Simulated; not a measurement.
TiAl (L1₀ or tetragonal B2, P4/mmm), the unnamed program at the PBE level (PAW), all energies at zero smearing, with the estimated change up to a 700 eV cutoff added, with one set of potentials and settings (totals compare only within such a set). Cell of 2 atoms (1 Ti, 1 Al): -3037.982 eV.

```tsv
element	reference phase	E (eV/atom)
Ti	P6/mmm, 3 atoms in the cell	-2499.6739
Al	Fm-3m, 1 atoms in the cell	-537.5049
```

Formation energy per atom, worked out: (-3037.982 − 1×(-2499.6739) − 1×(-537.5049))/2 = -0.401 eV/atom (-39 kJ per mol of atoms), at 0 K, without zero-point energy or fitted corrections.

Measured, for comparison: ΔH_f (eV/atom) -0.38 [temperature not stated; as given in Rajendra R. Zope, Y. Mishin, Physical review. B, Condensed matter (2003), arXiv:cond-mat/0306298] against -0.40. The calculation is for a static lattice.

Symmetry was held in the PBE relaxation. No spin polarisation was allowed. The references are the lowest solids computed at this level, not always the standard phases.

Potentials: the later of the program's two PAW sets.
